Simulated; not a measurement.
# BH₂− (singlet): the correlation ladder at scale of all distances = 1.000, 6-31++G**

Aim: climb from Hartree-Fock through coupled cluster and multireference methods for BH₂− (singlet) at one geometry and basis, and see what each rung misses.

Program: an electronic-structure code, Gaussian basis. Level of theory: 6-31++G**, core rule «outside noble gas», up to 1 orbitals frozen. These are calculated values, not measurements.

The runs, in order: UHF; CCSD(T) on RHF; CCSD(T) on UHF; BCCD(T) on RHF; CISD; CCSDT(Q) on RHF; CCSDT(Q) on UHF; CCSDTQ on RHF; CASSCF and MRCISD+Q, 2 electrons in 2 orbitals; CASSCF and NEVPT2, 2 electrons in 2 orbitals; CASSCF and MRCISD+Q, 6 electrons in 6 orbitals; CASSCF and NEVPT4(SD), 6 electrons in 6 orbitals; CASSCF and NEVPT2, 6 electrons in 6 orbitals; Full CI.

14 further runs of the same task are left out: 9 that didn't finish, 5 set aside as unsound or not needed.

## Step 1: The geometry

The geometry derives from a PBE0/def2-TZVPD stationary point (not a proven minimum). All distances are scaled together.

3 atoms, charge -1, spin multiplicity 1.

Atoms are counted from 1 here; the program's logs count them from 0.

Bond lengths: B1–H2 1.247 Å, B1–H3 1.247 Å. Angles: H2–B1–H3 102.0°.

In the tables R marks a restricted determinant and U an unrestricted one; 'pair' is the active space of 2 electrons in 2 orbitals; 'valence' is the active space of 6 electrons in 6 orbitals; energies count from the table's Hartree-Fock row.

## Step 2: UHF

Contents of in.yaml:

```yaml
crystal:
  periodic: [false, false, false]
  atoms:
    - {symbol: B, position_ang: [0.000000, -0.123368, 0.000000]}
    - {symbol: H, position_ang: [0.000000, 0.661614, -0.969076]}
    - {symbol: H, position_ang: [0.000000, 0.661614, 0.969076]}
basis:
  gaussian: {orbitals: "6-31++G**"}
total_charge: -1
magnetization: {spin_polarized: true, initial_magnetization: 0}
hamiltonian: {xc: hf}
output: {orbitals: {seedname: orbitals}}
```

Command:

```console
dft run in.yaml --threads 1 --pin off --events-out ev --progress --plain --max-ram 2393MiB
```

What it wrote:

```text
Functional definition: HF
  name "HF"
  cite "Fock, Z. Phys. 61, 126 (1930) doi:10.1007/BF01340294"
  parent pbe
  exchange = exact_x
  correlation = 0
349 factors; their error is unknown
mean field evaluation 1: about -698.6796 eV, gradient 8.4e0 eV
mean field evaluation 2: about -699.5179 eV, gradient 3.1e0 eV
mean field evaluation 4: about -699.6681 eV, gradient 3.3e-1 eV
mean field evaluation 8: about -699.6746 eV, gradient 9.7e-2 eV
mean field evaluation 16: about -699.8473 eV, gradient 1.1e0 eV
mean field evaluation 32: about -699.6746 eV, gradient 1.2e-3 eV
mean field evaluation 64: about -695.2400 eV, gradient 3.9e0 eV
mean field evaluation 96: about -699.8798 eV, gradient 3.1e-1 eV
mean field evaluation 128: about -699.6746 eV, gradient 1.0e-4 eV
mean field -699.90267693 eV, -25.7209489663 hartree, gradient 1.2e-5 eV, S^2 0.638530; 6 other end points of the search recorded, 0 dependent functions left out
reference -699.90267693 eV, -25.7209489663 hartree; 4, 4 occupied and 27, 27 virtual orbitals, 349 factors
Total energy: -699.90267693 eV, -25.7209489663 hartree
```

It took 0.21 s on 1 thread of Arm Neoverse V1, shared host.

From the report: ⟨S²⟩ of the determinant 0.639 (pure singlet: 0.00). The determinant is far from a pure spin state, so its energy mixes those of several spin states (harmless only where they are near-degenerate, as at dissociation).

The unrestricted solution breaks the spin symmetry, so the restricted determinant is unstable here.

## Step 3: CCSD(T) on RHF

Changes to in.yaml since step 2:

```diff
@@ -9,4 +9,3 @@
 total_charge: -1
-magnetization: {spin_polarized: true, initial_magnetization: 0}
-hamiltonian: {xc: hf}
-output: {orbitals: {seedname: orbitals}}
+magnetization: {spin_polarized: false}
+correlation: {method: ccsd_t, electrons: outside_noble_gas}
```

Launched as before.

What it wrote, shortened:

```text
Functional definition: HF
  name "HF"
  cite "Fock, Z. Phys. 61, 126 (1930) doi:10.1007/BF01340294"
  parent pbe
[...]
279 factors; integrals over basis functions are off by at most 1.0e-3 eV
[...]
mean field -699.67466262 eV, -25.7125695949 hartree, gradient 3.1e-6 eV, S^2 0.000000; 3 other end points of the search recorded, 0 dependent functions left out; unrestricted orbitals would lower it
determinant -699.67466262 eV, -25.7125695949 hartree, with singles and doubles -702.89114206 eV, -25.8307730339 hartree
determinant -696.45798587 eV, -25.5943589044 hartree, with singles and doubles -699.73861372 eV, -25.7149197543 hartree
1 core orbitals not correlated: weight in the atoms' cores, before any rotation towards them, 1.000 or more for the frozen orbitals, at most 0.000 for the correlated occupied ones
reference -699.67466262 eV, -25.7125695949 hartree; 3, 3 occupied and 27, 27 virtual orbitals, 279 factors
second order -2.58173882 eV of doubles, -0.00000000 eV of singles
cycle   1  -3.18436701 eV  change   -1.5e-1 eV  update   2.2e-2
[...]
cycle  11  -3.19722267 eV  change   -2.0e-6 eV  update   1.4e-6
perturbative correction -0.08973910 eV, -0.0032978510 hartree
Total energy: -702.96162439 eV, -25.8333632119 hartree
```

Wall time 0.27 s (1 thread of Arm Neoverse V1, shared host).

From the report: correlation -3.2870 eV; T1 0.013; largest double amplitude 0.12.

## Step 4: CCSD(T) on UHF

Changes to in.yaml since step 3:

```diff
@@ -9,3 +9,3 @@
 total_charge: -1
-magnetization: {spin_polarized: false}
+magnetization: {spin_polarized: true, initial_magnetization: 0}
 correlation: {method: ccsd_t, electrons: outside_noble_gas}
```

The command is unchanged.

What it wrote, shortened:

```text
Functional definition: HF
  name "HF"
  cite "Fock, Z. Phys. 61, 126 (1930) doi:10.1007/BF01340294"
  parent pbe
[...]
279 factors; integrals over basis functions are off by at most 1.0e-3 eV
[...]
mean field -699.90270553 eV, -25.7209500173 hartree, gradient 1.5e-6 eV, S^2 0.638535; 20 other end points of the search recorded, 0 dependent functions left out
determinant -699.90270553 eV, -25.7209500173 hartree, with singles and doubles -702.83845167 eV, -25.8288366977 hartree
determinant -699.40519969 eV, -25.7026670148 hartree, with singles and doubles -702.34562426 eV, -25.8107256245 hartree
determinant -698.21081398 eV, -25.6587741496 hartree, with singles and doubles -700.69428209 eV, -25.7500399192 hartree
determinant -698.00829644 eV, -25.6513317673 hartree, with singles and doubles -700.40049144 eV, -25.7392433118 hartree
[...]
determinant -699.90270553 eV, -25.7209500173 hartree, with singles and doubles -702.86672787 eV, -25.8298758289 hartree
determinant -699.40519969 eV, -25.7026670148 hartree, with singles and doubles -702.40917859 eV, -25.8130612030 hartree
determinant -699.67466262 eV, -25.7125695949 hartree, with singles and doubles -702.87130761 eV, -25.8300441314 hartree
determinant -699.67466262 eV, -25.7125695949 hartree, with singles and doubles -702.87188265 eV, -25.8300652637 hartree
1 core orbitals not correlated: weight in the atoms' cores, before any rotation towards them, 1.000 or more for the frozen orbitals, at most 0.000 for the correlated occupied ones
reference -699.90270553 eV, -25.7209500173 hartree; 3, 3 occupied and 27, 27 virtual orbitals, 279 factors
second order -2.36141555 eV of doubles, -0.00000000 eV of singles
cycle   1  -2.96402442 eV  change   -2.1e-6 eV  update   1.9e-6
perturbative correction -0.08074398 eV, -0.0029672864 hartree
Total energy: -702.94747393 eV, -25.8328431921 hartree
```

Wall time 2 s (1 thread of Arm Neoverse V1, shared host).

From the report: ⟨S²⟩ of the determinant 0.639 (pure singlet: 0.00); correlation -3.0448 eV; T1 0.092; largest double amplitude 0.09. The determinant is far from a pure spin state, so its energy mixes those of several spin states (harmless only where they are near-degenerate, as at dissociation).

## Step 5: BCCD(T) on RHF

Changes to in.yaml since step 4:

```diff
@@ -9,3 +9,3 @@
 total_charge: -1
-magnetization: {spin_polarized: true, initial_magnetization: 0}
-correlation: {method: ccsd_t, electrons: outside_noble_gas}
+magnetization: {spin_polarized: false}
+correlation: {method: bccd_t, electrons: outside_noble_gas}
```

Launched as before.

What it wrote, shortened:

```text
Functional definition: HF
  name "HF"
  cite "Fock, Z. Phys. 61, 126 (1930) doi:10.1007/BF01340294"
  parent pbe
[...]
279 factors; integrals over basis functions are off by at most 1.0e-3 eV
[...]
mean field -699.67466262 eV, -25.7125695949 hartree, gradient 3.1e-6 eV, S^2 0.000000; 3 other end points of the search recorded, 0 dependent functions left out; unrestricted orbitals would lower it
determinant -699.67466262 eV, -25.7125695949 hartree, with singles and doubles -702.89114206 eV, -25.8307730339 hartree
determinant -696.45798587 eV, -25.5943589044 hartree, with singles and doubles -699.73861372 eV, -25.7149197543 hartree
1 core orbitals not correlated: weight in the atoms' cores, before any rotation towards them, 1.000 or more for the frozen orbitals, at most 0.000 for the correlated occupied ones
reference -699.67466262 eV, -25.7125695949 hartree; 3, 3 occupied and 27, 27 virtual orbitals, 279 factors
second order -2.58173882 eV of doubles, -0.00000000 eV of singles
cycle   1  -3.18311176 eV  change   -1.5e-1 eV  update   2.2e-2
[...]
cycle  11  -3.19242903 eV  change   -1.6e-6 eV  update   1.4e-6
perturbative correction -0.09456002 eV, -0.0034750168 hartree
Total energy: -702.96165168 eV, -25.8333642146 hartree
```

Wall time 0.33 s (1 thread of Arm Neoverse V1, shared host).

From the report: correlation -3.2870 eV; largest double amplitude 0.12.

## Step 6: CISD

Changes to in.yaml since step 5:

```diff
@@ -9,3 +9,2 @@
 total_charge: -1
-magnetization: {spin_polarized: false}
-correlation: {method: bccd_t, electrons: outside_noble_gas}
+correlation: {active_space: {ras: {orbitals: [3, 0, 27], electrons: 6, max_holes: 2, max_particles: 2}, fixed_orbitals: true}}
```

Launched as before.

What it wrote:

```text
Functional definition: HF
  name "HF"
  cite "Fock, Z. Phys. 61, 126 (1930) doi:10.1007/BF01340294"
  parent pbe
  exchange = exact_x
  correlation = 0
279 factors; integrals over basis functions are off by at most 1.0e-3 eV
mean field evaluation 1: about -698.6856 eV, gradient 1.2e1 eV
mean field evaluation 2: about -698.6842 eV, gradient 1.2e1 eV
mean field evaluation 4: about -699.6330 eV, gradient 1.5e0 eV
mean field evaluation 8: about -699.6747 eV, gradient 2.8e-3 eV
mean field evaluation 16: about -696.4599 eV, gradient 1.7e-1 eV
mean field evaluation 32: about -696.4580 eV, gradient 1.3e-3 eV
mean field -699.67466262 eV, -25.7125695949 hartree, gradient 3.1e-6 eV, S^2 0.000000; 3 other end points of the search recorded, 0 dependent functions left out
reference -699.67466262 eV, -25.7125695949 hartree; 4, 4 occupied and 27, 27 virtual orbitals, 279 factors
state -702.73220589 eV, -25.8249322376 hartree
Total energy: -702.73220589 eV, -25.8249322376 hartree
```

Wall time 0.6 s (1 thread of Arm Neoverse V1, shared host).

From the report: 2,732 determinants.

## Step 7: CCSDT(Q) on RHF

Changes to in.yaml since step 6:

```diff
@@ -9,2 +9,3 @@
 total_charge: -1
-correlation: {active_space: {ras: {orbitals: [3, 0, 27], electrons: 6, max_holes: 2, max_particles: 2}, fixed_orbitals: true}}
+magnetization: {spin_polarized: false}
+correlation: {method: ccsdt_q, electrons: outside_noble_gas}
```

The command is unchanged.

What it wrote, shortened:

```text
Functional definition: HF
  name "HF"
  cite "Fock, Z. Phys. 61, 126 (1930) doi:10.1007/BF01340294"
  parent pbe
[...]
501 factors; integrals over basis functions are off by at most 2.0e-7 eV
[...]
mean field -699.67466987 eV, -25.7125698611 hartree, gradient 3.1e-6 eV, S^2 0.000000; 3 other end points of the search recorded, 0 dependent functions left out; unrestricted orbitals would lower it
determinant -699.67466987 eV, -25.7125698611 hartree, with singles and doubles -702.89116749 eV, -25.8307739684 hartree
determinant -696.45799232 eV, -25.5943591417 hartree, with singles and doubles -699.73861613 eV, -25.7149198428 hartree
1 core orbitals not correlated: weight in the atoms' cores, before any rotation towards them, 1.000 or more for the frozen orbitals, at most 0.000 for the correlated occupied ones
reference -699.67466987 eV, -25.7125698611 hartree; 3, 3 occupied and 27, 27 virtual orbitals, 501 factors
second order -2.58177750 eV of doubles, -0.00000000 eV of singles
cycle   1  -2.99253270 eV  change   -4.1e-1 eV  update   6.5e-2
[...]
cycle  16  -3.30669531 eV  change    6.1e-7 eV  update   4.7e-7
perturbative correction -0.00355321 eV, -0.0001305781 hartree
Total energy: -702.98491839 eV, -25.8342192507 hartree
```

Run time: 0.93 s. Hardware: 1 thread of Arm Neoverse V1, shared host.

From the report: correlation -3.3102 eV; T1 0.014; largest double amplitude 0.13.

## Step 8: CCSDT(Q) on UHF

Changes to in.yaml since step 7:

```diff
@@ -9,3 +9,3 @@
 total_charge: -1
-magnetization: {spin_polarized: false}
+magnetization: {spin_polarized: true, initial_magnetization: 0}
 correlation: {method: ccsdt_q, electrons: outside_noble_gas}
```

Launched as before.

What it wrote, shortened:

```text
Functional definition: HF
  name "HF"
  cite "Fock, Z. Phys. 61, 126 (1930) doi:10.1007/BF01340294"
  parent pbe
[...]
501 factors; integrals over basis functions are off by at most 2.0e-7 eV
[...]
mean field -699.90271711 eV, -25.7209504426 hartree, gradient 2.2e-6 eV, S^2 0.638539; 20 other end points of the search recorded, 0 dependent functions left out
determinant -699.90271711 eV, -25.7209504426 hartree, with singles and doubles -702.83846024 eV, -25.8288370127 hartree
determinant -699.40520684 eV, -25.7026672774 hartree, with singles and doubles -702.34562151 eV, -25.8107255235 hartree
determinant -698.21082823 eV, -25.6587746730 hartree, with singles and doubles -700.69428413 eV, -25.7500399940 hartree
determinant -698.00830641 eV, -25.6513321335 hartree, with singles and doubles -700.40049925 eV, -25.7392435990 hartree
[...]
determinant -699.90271711 eV, -25.7209504426 hartree, with singles and doubles -702.86673736 eV, -25.8298761779 hartree
determinant -699.40520684 eV, -25.7026672774 hartree, with singles and doubles -702.40918555 eV, -25.8130614588 hartree
determinant -699.67466987 eV, -25.7125698611 hartree, with singles and doubles -702.87131731 eV, -25.8300444879 hartree
determinant -699.67466987 eV, -25.7125698611 hartree, with singles and doubles -702.87189250 eV, -25.8300656257 hartree
1 core orbitals not correlated: weight in the atoms' cores, before any rotation towards them, 1.000 or more for the frozen orbitals, at most 0.000 for the correlated occupied ones
reference -699.90271711 eV, -25.7209504426 hartree; 3, 3 occupied and 27, 27 virtual orbitals, 501 factors
second order -2.36144117 eV of doubles, -0.00000000 eV of singles
cycle   1  -2.74218290 eV  change   -3.8e-1 eV  update   5.9e-2
[...]
cycle  29  -3.07773701 eV  change   -2.7e-8 eV  update   5.5e-7
perturbative correction -0.00496614 eV, -0.0001825022 hartree
Total energy: -702.98542026 eV, -25.8342376939 hartree
```

Run time: 8.5 s. Hardware: 1 thread of Arm Neoverse V1, shared host.

From the report: ⟨S²⟩ of the determinant 0.639 (pure singlet: 0.00); correlation -3.0827 eV; T1 0.158; largest double amplitude 0.11. The determinant is far from a pure spin state, so its energy mixes those of several spin states (harmless only where they are near-degenerate, as at dissociation).

## Step 9: CCSDTQ on RHF

Changes to in.yaml since step 8:

```diff
@@ -9,3 +9,3 @@
 total_charge: -1
-magnetization: {spin_polarized: true, initial_magnetization: 0}
-correlation: {method: ccsdt_q, electrons: outside_noble_gas}
+magnetization: {spin_polarized: false}
+correlation: {method: ccsdtq, electrons: outside_noble_gas}
```

The command is unchanged.

What it wrote, shortened:

```text
Functional definition: HF
  name "HF"
  cite "Fock, Z. Phys. 61, 126 (1930) doi:10.1007/BF01340294"
  parent pbe
[...]
501 factors; integrals over basis functions are off by at most 2.0e-7 eV
[...]
mean field -699.67466987 eV, -25.7125698611 hartree, gradient 3.1e-6 eV, S^2 0.000000; 3 other end points of the search recorded, 0 dependent functions left out; unrestricted orbitals would lower it
determinant -699.67466987 eV, -25.7125698611 hartree, with singles and doubles -702.89116749 eV, -25.8307739684 hartree
determinant -696.45799232 eV, -25.5943591417 hartree, with singles and doubles -699.73861613 eV, -25.7149198428 hartree
1 core orbitals not correlated: weight in the atoms' cores, before any rotation towards them, 1.000 or more for the frozen orbitals, at most 0.000 for the correlated occupied ones
reference -699.67466987 eV, -25.7125698611 hartree; 3, 3 occupied and 27, 27 virtual orbitals, 501 factors
second order -2.58177750 eV of doubles, -0.00000000 eV of singles
cycle   1  -2.99253270 eV  change   -4.1e-1 eV  update   6.5e-2
[...]
cycle  19  -3.31085570 eV  change   -4.2e-7 eV  update   2.2e-7
Total energy: -702.98552557 eV, -25.8342415640 hartree
```

Wall time 16 s (1 thread of Arm Neoverse V1, shared host).

From the report: correlation -3.3109 eV; T1 0.014; largest double amplitude 0.13.

## Step 10: CASSCF and MRCISD+Q, 2 electrons in 2 orbitals

Changes to in.yaml since step 9:

```diff
@@ -9,3 +9,2 @@
 total_charge: -1
-magnetization: {spin_polarized: false}
-correlation: {method: ccsdtq, electrons: outside_noble_gas}
+correlation: {method: fic_mrcisd_q, electrons: outside_noble_gas, active_space: {window: {electrons: 2, orbitals: 2}}}
```

Launched as before.

What it wrote, shortened:

```text
Functional definition: HF
  name "HF"
  cite "Fock, Z. Phys. 61, 126 (1930) doi:10.1007/BF01340294"
  parent pbe
[...]
279 factors; integrals over basis functions are off by at most 1.0e-3 eV
[...]
mean field -699.67466262 eV, -25.7125695949 hartree, gradient 3.1e-6 eV, S^2 0.000000; 3 other end points of the search recorded, 0 dependent functions left out; unrestricted orbitals would lower it
reference -699.67466262 eV, -25.7125695949 hartree; 4, 4 occupied and 27, 27 virtual orbitals, 279 factors
state -700.17196612 eV, -25.7308451614 hartree
contracted CI cycle   1: correlation 0.00000000 eV, 0.0000000000 hartree, residual 1.32e1 eV
contracted CI cycle   2: correlation -2.48794553 eV, -0.0914303119 hartree, residual 2.32e0 eV
contracted CI cycle   3: correlation -2.59303335 eV, -0.0952922180 hartree, residual 7.74e-1 eV
contracted CI cycle   4: correlation -2.60842474 eV, -0.0958578413 hartree, residual 3.67e-1 eV
[...]
contracted CI cycle   6: correlation -2.73530759 eV, -0.1005206997 hartree, residual 8.64e-2 eV
contracted CI cycle   7: correlation -2.73547662 eV, -0.1005269114 hartree, residual 4.07e-2 eV
contracted CI cycle   8: correlation -2.73551161 eV, -0.1005281976 hartree, residual 1.77e-2 eV
contracted CI cycle   9: correlation -2.73551842 eV, -0.1005284476 hartree, residual 7.54e-3 eV
contracted CI cycle  10: correlation -2.73551959 eV, -0.1005284909 hartree, residual 3.20e-3 eV
contracted CI cycle  11: correlation -2.73551979 eV, -0.1005284980 hartree, residual 1.33e-3 eV
contracted CI cycle  12: correlation -2.73551982 eV, -0.1005284993 hartree, residual 5.49e-4 eV
state -700.03986819 eV, -25.7259906519 hartree; corrected -702.98527535 eV, -25.8342323688 hartree
state -700.03986819 eV, -25.7259906519 hartree; corrected -702.98527535 eV, -25.8342323688 hartree
WARN: the results are in doubt because another end's mean lies 0.132 eV lower, and its corrected mean 0.040 eV higher
Total energy: -702.98527535 eV, -25.8342323688 hartree
In doubt: another end's mean lies 0.132 eV lower, and its corrected mean 0.040 eV higher
```

It took 0.6 s on 1 thread of Arm Neoverse V1, shared host.

From the report: 4 determinants; active occupations 1.98, 0.02. Mind the lines of doubt at the end of the log.

## Step 11: CASSCF and NEVPT2, 2 electrons in 2 orbitals

Changes to in.yaml since step 10:

```diff
@@ -9,2 +9,2 @@
 total_charge: -1
-correlation: {method: fic_mrcisd_q, electrons: outside_noble_gas, active_space: {window: {electrons: 2, orbitals: 2}}}
+correlation: {method: sc_nevpt2, electrons: outside_noble_gas, active_space: {window: {electrons: 2, orbitals: 2}}}
```

Launched as before.

What it wrote, shortened:

```text
Functional definition: HF
  name "HF"
  cite "Fock, Z. Phys. 61, 126 (1930) doi:10.1007/BF01340294"
  parent pbe
[...]
279 factors; integrals over basis functions are off by at most 1.0e-3 eV
[...]
mean field -699.67466262 eV, -25.7125695949 hartree, gradient 3.1e-6 eV, S^2 0.000000; 3 other end points of the search recorded, 0 dependent functions left out; unrestricted orbitals would lower it
reference -699.67466262 eV, -25.7125695949 hartree; 4, 4 occupied and 27, 27 virtual orbitals, 279 factors
state -700.17196612 eV, -25.7308451614 hartree
state -700.17196612 eV, -25.7308451614 hartree; corrected -702.30784669 eV, -25.8093373243 hartree
state -700.03986819 eV, -25.7259906519 hartree
state -700.03986819 eV, -25.7259906519 hartree; corrected -702.23605930 eV, -25.8066991868 hartree
state -700.17196612 eV, -25.7308451614 hartree; corrected -702.30784669 eV, -25.8093373243 hartree
[...]
Total energy: -702.30784669 eV, -25.8093373243 hartree
```

It took 0.36 s on 1 thread of Arm Neoverse V1, shared host.

From the report: 4 determinants; active occupations 1.92, 0.08.

[end of part 1 of 2]
